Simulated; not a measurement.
A comparison from first-principles data. Bulk modulus and its pressure derivative give the pressure that a small compression needs; a soft, simple solid makes a sensitive pressure gauge, a stiff one a good anvil or seat.

The yardstick is MgO. Hydrostatic compression by 2 % of the volume (V₀/V = 1.0204), no change of phase.

Methods, by column: B₀, B₀′: r²SCAN, Birch–Murnaghan fit of energy against volume; volume per atom: r²SCAN, relaxed cell.

Model phases, started by placing the elements on a structure type or from a typed cell, with no claim that they are known: NbAs (P-6m2, hP2). Runs started from generated or typed cells of the structure named: AlSb; MgO. Whether these are the forms stable at ambient conditions was not checked: ZnGeAs2 (chalcopyrite); TiGeSb (P4/nmm, tP6). No claim is made that these are known or stable phases: Te (Pm-3m, cP1). Spin–orbit coupling is left out unless named.

The figures follow from the printed values by these rules: linear estimate = B₀ × compression; P = (B₀/B₀′)[(V₀/V)^B₀′ − 1]; modulus under load = B₀ + B₀′P; relative pressure = P/P_ref.

```
crystal                     B₀ (GPa)  B₀′  V (Å³/atom)  measured B₀ (GPa)  linear estimate (GPa)  Murnaghan pressure (GPa)  modulus there (GPa)  pressure (relative)
--------------------------  --------  ---  -----------  -----------------  ---------------------  ------------------------  -------------------  -------------------
ZnGeAs2 (chalcopyrite)          69.7  4.6        22.53                  –                    1.4                     1.475                 76.5                 0.42
AlSb (zinc blende)              55.6  4.3        29.46               58.2                    1.1                     1.173                 60.6                 0.33
NbAs (P-6m2, hP2)                163  4.2        17.60                  –                    3.3                     5.840                  188                 1.66
Te (Pm-3m, cP1)                 54.4  4.7        32.41                  –                    1.1                     1.152                 59.8                 0.33
TiGeSb (P4/nmm, tP6)             107  4.5        18.81                  –                    2.1                     2.262                  117                 0.64
MgO (rock salt), reference       167  4.1         9.29                170                    3.3                     3.516                  181                 1.00
```

Problem. In one row the value of «Murnaghan pressure (GPa)» was worked out wrongly and carried along the row. Which row, and what follows once it is corrected?

Solution. The row of NbAs (P-6m2, hP2) shows 5.840. From its own inputs, P = (163/4.2) × (1.0204^4.2 − 1) = 3.435 GPa. Carried on: modulus there: 163 + 4.2 × 3.435 = 177 GPa; relative pressure: 3.435/3.516 = 0.98. The other rows agree with the rules.

With the correction: In order of relative pressure, highest first: MgO (1.00 ± 0.050) ≈ NbAs (P-6m2, hP2) (0.98 ± 0.049), TiGeSb (P4/nmm, tP6) (0.64 ± 0.032), ZnGeAs2 (chalcopyrite) (0.42 ± 0.021), AlSb (0.33 ± 0.017) ≈ Te (Pm-3m, cP1) (0.33 ± 0.016). The ± follows from allowances picked for this note (B₀ 5 %, B₀′ 0.4), carried to first order and added in quadrature, each row's own inputs moving alone; ≈ joins neighbours closer than their two ± added in quadrature.

B₀, computed minus measured: AlSb −4 %, MgO −2 %.

B₀′ is the least certain number of such a fit, often by half a unit. Where several phases of a formula are at hand, those over 0.1 eV/atom above the lowest were not drawn (by r²SCAN where it compared them, else by the largest value; a layered or molecular lowest phase counts only with a dispersion term); other phases could lie lower still. Rows were sampled with a lean to familiar crystals, related or not, whatever their agreement with measurement; tables with many equal figures were not kept. Limits of the draw: no layered crystals, B₀′ of 2 to 8; no unfamiliar magnets, and cubic perovskites only if shown or known to be stable. As a rule kept out of such tables: 4f compounds, open-shell compounds run without a Hubbard term, cells found unstable in the tests at hand, cells close to a higher symmetry, and runs set to a pressure or over 12 % in volume from the crystal's fullest run. A dash marks a value that is not given here.

A measured value of the kinds listed is shown where the reference table holds a checked lead value of that kind for the structure, not marked there as doubtful, approximate or recalled, whatever its agreement with ours; values from the Materials Project, the COD, web pages and sources after 2024 are not used, and direct gaps only where our runs find the gap direct. Sources of the measured entries: AlSb B₀ (temperature not stated), as given in Toher et al. 2017, arXiv:1611.05714. MgO B₀ (static lattice; 0 K value with the zero-point phonon effect removed), as given in Mejia-Rodriguez et al. 2018, arXiv:1807.09216. Differences from them hold thermal and zero-point effects unless the basis says static lattice.
